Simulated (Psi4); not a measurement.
**HNO (nitroxyl): r2SCAN/def2-TZVPPD**

Aim: the energy change on altering one bond length of HNO (nitroxyl) at r2SCAN/def2-TZVPPD, from 2 runs. 

Program for the calculation: Psi4 1.11.

1 further run of the same task is left out (set aside as unsound or not needed).

**Experimental background.**

NIST CCCBDB quotes, for the gas: dipole moment 1.67 D.

The runs below are set against these values where they give the same quantity.

## 1. The system as given

The species is HNO (3 atoms), meant as a singlet with charge 0. As SMILES, `N=O`. The coordinates come from a PBE0-D4/def2-TZVP relaxation.

Bond lengths: N1–O2 1.190 Å, N1–H3 1.063 Å. Angles: O2–N1–H3 108.9°.

## 2. A single-point energy at r2SCAN/def2-TZVPPD

The input, job.dat:

```
memory 2.2 GB

molecule {
  N     -0.283700     0.312790    -0.117160
  O      0.755300     0.397200     0.456500
  H     -0.471600    -0.709980    -0.339350
  symmetry c1
  no_reorient
  no_com
}

set globals {
  reference            rks
  puream               true
  e_convergence        1e-09
  d_convergence        1e-08
  scf_type             pk
  dft_radial_points    99
  dft_spherical_points 590
}

result = energy("r2scan/def2-TZVPPD")
```

Launch:

```bash
$ psi4 -i job.dat -o job.out -n 1
```

job.out:

```text
[...]
  Running in c1 symmetry.
[...]
  Nuclear repulsion =   30.697191710216305
[...]
  Multiplicity = 1
[...]
  Nalpha       = 8
  Nbeta        = 8
[...]
    Number of basis functions: 94
[...]
   @RKS iter   1:  -130.39275631815607   -2.32754e-01   4.37024e-03 ADIIS/DIIS
[...]
   @RKS iter  11:  -130.46094452147642   -8.24230e-13   1.37407e-09 DIIS
[...]
    Orbital Energies [Eh]
    ---------------------
    Doubly Occupied:
       1A    -19.041210     2A    -14.291005     3A     -1.156774
       4A     -0.695381     5A     -0.507120     6A     -0.449915
       7A     -0.425085     8A     -0.210427
[...]
  @RKS Final Energy:  -130.46094452147642
   => Energetics <=
    Nuclear Repulsion Energy =             30.6971917102163054
    One-Electron Energy =                -238.5716018211866754
    Two-Electron Energy =                  93.1099106413992388
    DFT Exchange-Correlation Energy =     -15.6964450519052932
    Empirical Dispersion Energy =           0.0000000000000000
    VV10 Nonlocal Energy =                  0.0000000000000000
    Total Energy =                       -130.4609445214764207
[...]
 Multipole Moments:
 ------------------------------------------------------------------------------------
     Multipole            Electronic (a.u.)      Nuclear  (a.u.)        Total (a.u.)
 ------------------------------------------------------------------------------------
 L = 1.  Multiply by 2.5417464519 to convert [e a0] to [Debye]
 Dipole X            :         -6.9913904            6.7744792           -0.2169112
 Dipole Y            :         -9.3377443            8.8007380           -0.5370063
 Dipole Z            :         -4.8910220            4.7101991           -0.1808229
 Magnitude           :                                                    0.6067315
[...]
```

Run time: 36 s. Hardware: 1 thread of Intel Xeon at 2.50GHz (Skylake/Cascade Lake), shared host; peak memory 0.92 GiB.

## 3. The distorted shape: energy and forces at r2SCAN/def2-TZVPPD

The input, job.json:

```json
{
 "schema_name": "qcschema_input",
 "schema_version": 1,
 "molecule": {
  "schema_name": "qcschema_molecule",
  "schema_version": 2,
  "symbols": ["N", "O", "H"],
  "geometry": [-0.4295801, 1.17097257, -0.09542361, 1.53384534, 1.33048435, 0.98863668, -0.89119484, -1.34166775, -0.64127856],
  "molecular_charge": 0,
  "molecular_multiplicity": 1,
  "fix_symmetry": "c1",
  "fix_com": true,
  "fix_orientation": true
 },
 "driver": "gradient",
 "model": {
  "method": "r2scan",
  "basis": "def2-TZVPPD"
 },
 "keywords": {
  "puream": true,
  "e_convergence": 1e-09,
  "d_convergence": 1e-08,
  "scf_type": "pk",
  "dft_radial_points": 99,
  "dft_spherical_points": 590,
  "scf_properties": ["QUADRUPOLE", "WIBERG_LOWDIN_INDICES", "MULLIKEN_CHARGES"]
 }
}
```

Launch:

```bash
$ psi4 --qcschema job.json -n 1 --memory 2200MB
```

stdout:

```text
[...]
  Running in c1 symmetry.
[...]
  Nuclear repulsion =   29.605711818448846
[...]
  Multiplicity = 1
[...]
  Nalpha       = 8
  Nbeta        = 8
[...]
    Number of basis functions: 94
[...]
   @RKS iter   1:  -130.36782853569218   -3.04273e-01   4.33456e-03 ADIIS/DIIS
[...]
   @RKS iter  11:  -130.43805951973710   -1.90425e-12   4.24521e-09 DIIS
[...]
    Orbital Energies [Eh]
    ---------------------
    Doubly Occupied:
       1A    -19.066037     2A    -14.325891     3A     -1.170361
       4A     -0.661791     5A     -0.492063     6A     -0.463231
       7A     -0.440776     8A     -0.223099
[...]
  @RKS Final Energy:  -130.43805951973710
   => Energetics <=
    Nuclear Repulsion Energy =             29.6057118184488459
    One-Electron Energy =                -236.2783822549927208
    Two-Electron Energy =                  91.8223976991008044
    DFT Exchange-Correlation Energy =     -15.5877867822940051
    Empirical Dispersion Energy =           0.0000000000000000
    VV10 Nonlocal Energy =                  0.0000000000000000
    Total Energy =                       -130.4380595197370951
[...]
 Multipole Moments:
 ------------------------------------------------------------------------------------
     Multipole            Electronic (a.u.)      Nuclear  (a.u.)        Total (a.u.)
 ------------------------------------------------------------------------------------
 L = 1.  Multiply by 2.5417464519 to convert [e a0] to [Debye]
 Dipole X            :         -8.4336040            8.3725072           -0.0610968
 Dipole Y            :        -17.7095119           17.4990150           -0.2104968
 Dipole Z            :         -6.6577459            6.5998496           -0.0578963
 Magnitude           :                                                    0.2267018
 L = 2.  Multiply by 1.3450342976 to convert [e a0^2] to [Debye ang]
 Quadrupole XX       :        -29.9696179           20.9074539           -9.0621640
 Quadrupole XY       :        -13.8797853           14.0005595            0.1207743
[...]
  Mulliken Charges: (a.u.)
   Center  Symbol    Alpha    Beta     Spin     Total
       1     N     3.42547  3.42547  0.00000  0.14907
       2     O     4.09024  4.09024  0.00000 -0.18047
       3     H     0.48430  0.48430  0.00000  0.03141
   Total alpha =  8.00000, Total beta =  8.00000, Total charge =  0.00000
  Wiberg Bond Indices using Orthogonal Lowdin Orbitals:
[...]
  -Total Gradient:
     Atom            X                  Y                   Z
    ------   -----------------  -----------------  -----------------
       1       -0.024218843008     0.052436000938    -0.006976023445
       2        0.031902843893     0.000217521940     0.017335291025
       3       -0.007780060532    -0.052458555011    -0.010388466211
[...]
```

The result, in JSON:

```text
{
 "driver": "gradient",
 "model": {
  "method": "r2scan",
  "basis": "def2-TZVPPD"
 },
 "success": true,
 "return_result": [-0.02421884300783811, 0.05243600093795614, -0.006976023444765778, 0.031902843892744115, 0.0002175219403470624, 0.01733529102532777, -0.007780060532095193, -0.05245855501118407, -0.010388466211012366],
 "properties": {
  "calcinfo_nbasis": 94,
  "calcinfo_nmo": 94,
  "calcinfo_nalpha": 8,
  "calcinfo_nbeta": 8,
  "calcinfo_natom": 3,
  "nuclear_repulsion_energy": 29.605711818448846,
  "return_energy": -130.4380595197371,
  "return_gradient": [-0.02421884300783811, 0.05243600093795614, -0.006976023444765778, 0.031902843892744115, 0.0002175219403470624, 0.01733529102532777, -0.007780060532095193, -0.05245855501118407, -0.010388466211012366],
  "scf_one_electron_energy": -236.27838225499272,
  "scf_two_electron_energy": 91.8223976991008,
  "scf_xc_energy": -15.587786782294005,
  "scf_dipole_moment": [-0.0610968064025883, -0.21049682154279736, -0.05789632712783721],
  "scf_total_energy": -130.4380595197371,
  "scf_total_gradient": [-0.02421884300783811, 0.05243600093795614, -0.006976023444765778, 0.031902843892744115, 0.0002175219403470624, 0.01733529102532777, -0.007780060532095193, -0.05245855501118407, -0.010388466211012366],
  "scf_iterations": 11
 }
}
```

Wall time 53 s (1 thread of Intel Xeon at 2.50GHz (Skylake/Cascade Lake), shared host); peak memory 0.91 GiB.

## 4. Outcome

Level: r2SCAN/def2-TZVPPD.

| quantity | value |
| --- | --- |
| first shape: total energy | -130.46094 Eh |
| first shape: dipole moment | 1.54 D |
| first shape: HOMO energy | -5.73 eV |
| first shape: LUMO energy | -4.05 eV |
| first shape: HOMO–LUMO gap | 1.68 eV |
| distorted shape: total energy | -130.43806 Eh |
| distorted shape: dipole moment | 0.58 D |
| distorted shape: HOMO energy | -6.07 eV |
| distorted shape: LUMO energy | -4.30 eV |
| distorted shape: HOMO–LUMO gap | 1.77 eV |
| distorted shape: largest force on an atom | 2.992 eV/Å |
| energy change with the N1–H3 bond stretched from 1.063 to 1.382 Å | 0.623 eV |

With the N1–H3 bond stretched from 1.063 to 1.382 Å the energy rises by 0.62 eV (14.4 kcal/mol). The first shape isn't relaxed at this level, so the change isn't measured from a minimum. The measured dipole moment is 1.67 D (NIST CCCBDB); the computed value is 0.13 D (8 %) too low.
